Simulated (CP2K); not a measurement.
# C2H5F (SMILES CCF): AM1

Aim: the vertical electron affinity of C2H5F at AM1, from 2 runs. 

Program for the calculation: CP2K 2026.2.

**Measured values to compare with.**

From NIST CCCBDB, for the gas: dipole moment 1.96 D.

How close the calculation comes is told below.

### 1 The system as given

C2H5F: 8 atoms, total charge 0, spin state singlet. SMILES: `CCF`. The coordinates come from a PBE0-D4/def2-TZVP relaxation.

Bond lengths: C1–C2 1.504 Å, C2–F3 1.386 Å, C1–H4 1.093 Å, C1–H5 1.092 Å, C1–H6 1.091 Å, C2–H7 1.094 Å, C2–H8 1.094 Å. Some angles: C1–C2–F3 110.1°, C1–C2–H7 111.6°, C1–C2–H8 111.6°, F3–C2–H7 107.4°, F3–C2–H8 107.4°, C2–C1–H4 109.9°, C2–C1–H5 110.8°, C2–C1–H6 110.8°, H7–C2–H8 108.6°, H4–C1–H5 108.4°.

### 2 A single-point energy at AM1

File qs.inp:

```
&GLOBAL
 PROJECT qs
 RUN_TYPE ENERGY
 PRINT_LEVEL MEDIUM
&END

&FORCE_EVAL
 METHOD QUICKSTEP
 &DFT
  &QS
   METHOD AM1
   EPS_DEFAULT 1.0E-10
   &SE
    &COULOMB
     CUTOFF [angstrom] 50
     RC_RANGE [angstrom] 0
    &END
    &EXCHANGE
     CUTOFF [angstrom] 50
     RC_RANGE [angstrom] 0
    &END
   &END
  &END
  &POISSON
   PERIODIC NONE
   POISSON_SOLVER ANALYTIC
  &END
  ! SCF settings
  &SCF
   SCF_GUESS ATOMIC
   EPS_SCF 1.0E-07
   MAX_SCF 150
   ADDED_MOS 2
   &DIAGONALIZATION
    ALGORITHM STANDARD
   &END
   &MIXING
    METHOD DIRECT_P_MIXING
    ALPHA 0.4
   &END
  &END
  &PRINT
   &MOMENTS
    PERIODIC F
    REFERENCE COM
    MAX_MOMENT 1
   &END
   &MO ON
    ENERGIES T
    OCCUPATION_NUMBERS T
    NDIGITS 6
    &EACH
     QS_SCF 0
    &END
    ADD_LAST NUMERIC
   &END
   &HIRSHFELD OFF
   &END
  &END
 &END
 ! structure
 &SUBSYS
  ! vacuum box
  &CELL
   ABC 11.1 10.7 10.3
   PERIODIC NONE
  &END
  &COORD
   C     -0.431700     0.566900    -0.264600
   C      0.378400    -0.599100     0.230500
   F      1.663300    -0.186400     0.546500
   H     -1.443900     0.237400    -0.512600
   H      0.018600     0.998500    -1.160400
   H     -0.500300     1.343000     0.499800
   H      0.464000    -1.381500    -0.529800
   H     -0.056300    -1.036000     1.134800
  &END
  &TOPOLOGY
   &CENTER_COORDINATES
   &END
  &END
 &END
&END
```

Launch:

```
OMP_NUM_THREADS=1 cp2k.psmp qs.inp > qs.out
```

Log:

```text
CP2K| version string:                                       CP2K version 2026.2
[...]
 GLOBAL| Method name                                                        CP2K
[...]
 GLOBAL| Run type                                                         ENERGY
[...]
                             - Atoms:                                          8
[...]
                             - Spherical basis functions:                     17
[...]
 Number of electrons:                                                         20
[...]
     1 P_Mix/Diag. 0.40E+00    0.0     0.76518676       -24.8333265121 -2.48E+01
[...]
    16 DIIS/Diag.  0.67E-07    0.0     0.00000008       -29.7902913730 -4.01E-13
  *** SCF run converged in    16 steps ***
  Core-core repulsion energy [eV]:                           1094.55108349075340
  Core Hamiltonian energy [eV]:                             -1306.70598277065756
  Two-electron integral energy [eV]:                        -1196.96030893884563
  Electronic energy [eV]:                                   -1905.18613724008014
  Total energy [eV]:                                         -810.63505374932686
  Atomic reference energy [eV]:                               807.84121813722015
  Heat of formation [kcal/mol]:                               -64.42738487201753
[...]
 SE_DIPOLE| Moment [Debye]          1.60390089       0.37383653       0.42379870
 SE_DIPOLE| Derivative [a.u.]       0.00000000       0.00000000       0.00000000
 ENERGY| Total FORCE_EVAL ( QS ) energy [hartree]            -29.790291372998762
[...]
```

Wall time 0.26 s (1 thread of Arm Neoverse V1, shared host).

### 3 The doublet anion

File job.inp:

```
&global
  project_name job
  run_type ENERGY
  print_level MEDIUM
&end

&force_eval
  method QS
  &dft
    charge -1
    multiplicity 2
    lsd T
    ! Quickstep
    &qs
      method AM1
      eps_default 1.0E-10
      &se
        &coulomb
          cutoff [angstrom] 50
          rc_range [angstrom] 0
        &end
        &exchange
          cutoff [angstrom] 50
          rc_range [angstrom] 0
        &end
      &end
    &end
    &poisson
      periodic NONE
      poisson_solver ANALYTIC
    &end
    &scf
      scf_guess ATOMIC
      eps_scf 1.0E-07
      max_scf 150
      added_mos 2
      &diagonalization
        algorithm STANDARD
      &end
      &mixing
        method DIRECT_P_MIXING
        alpha 0.4
      &end
    &end
    &print
      &moments
        periodic F
        reference COM
        max_moment 1
      &end
      &mo ON
        energies T
        occupation_numbers T
        ndigits 6
        &each
          qs_scf 0
        &end
        add_last NUMERIC
      &end
      &hirshfeld OFF
      &end
    &end
  &end
  ! structure
  &subsys
    &cell
      abc [angstrom] 11.1 10.7 10.3
      periodic NONE
    &end
    &coord
      C     -0.431700     0.566900    -0.264600
      C      0.378400    -0.599100     0.230500
      F      1.663300    -0.186400     0.546500
      H     -1.443900     0.237400    -0.512600
      H      0.018600     0.998500    -1.160400
      H     -0.500300     1.343000     0.499800
      H      0.464000    -1.381500    -0.529800
      H     -0.056300    -1.036000     1.134800
    &end
    &topology
      &center_coordinates
      &end
    &end
  &end
&end
```

Launch:

```
OMP_NUM_THREADS=1 cp2k.psmp job.inp > job.out
```

Log:

```text
CP2K| version string:                                       CP2K version 2026.2
[...]
 GLOBAL| Method name                                                        CP2K
[...]
 GLOBAL| Run type                                                         ENERGY
[...]
                             - Atoms:                                          8
[...]
                             - Spherical basis functions:                     17
[...]
 Number of electrons:                                                         11
[...]
     1 P_Mix/Diag. 0.40E+00    0.0     0.39004644       -25.0863860237 -2.51E+01
[...]
   131 DIIS/Diag.  0.98E-07    0.0     0.00000010       -29.6692549806 -1.81E-13
  *** SCF run converged in   131 steps ***
  Core-core repulsion energy [eV]:                           1094.55108349075340
  Core Hamiltonian energy [eV]:                             -1331.85578447272951
  Two-electron integral energy [eV]:                        -1140.07357006616689
  Electronic energy [eV]:                                   -1901.89256950581307
  Total energy [eV]:                                         -807.34148601505956
  Atomic reference energy [eV]:                               807.84121813722015
  Heat of formation [kcal/mol]:                                11.52409741927436
[...]
 SE_DIPOLE| Moment [Debye]         -1.21742704       0.74756518      -0.53665072
 SE_DIPOLE| Derivative [a.u.]       0.00000000       0.00000000       0.00000000
 ENERGY| Total FORCE_EVAL ( QS ) energy [hartree]            -29.669254980596627
[...]
```

It took 0.54 s on 1 thread of Arm Neoverse V1, shared host.

### 4 Results

At AM1:

```
                                         quantity           value
                      singlet C2H5F: total energy    -29.79029 Eh
                     singlet C2H5F: dipole moment          1.70 D
                       singlet C2H5F: HOMO energy       -11.68 eV
                       singlet C2H5F: LUMO energy         3.65 eV
                     singlet C2H5F: HOMO–LUMO gap        15.33 eV
                 singlet C2H5F: heat of formation  -64.4 kcal/mol
                      doublet anion: total energy    -29.66925 Eh
doublet anion: HOMO energy (highest over α and β)         2.73 eV
 doublet anion: LUMO energy (lowest over α and β)        11.07 eV
                 doublet anion: heat of formation   11.5 kcal/mol
vertical electron affinity (to the doublet anion)       -3.294 eV
```

In words: The anion lies 3.29 eV (318 kJ/mol) above the neutral: the electron isn't bound at this level. Experiment gives 1.96 D for the dipole moment (NIST CCCBDB), so the computed value is 0.26 D (13 %) too low. The HOMO (doublet anion) lies at positive energy, 2.73 eV: the electron is unbound at this level or held by a compact basis; values depend on the basis.
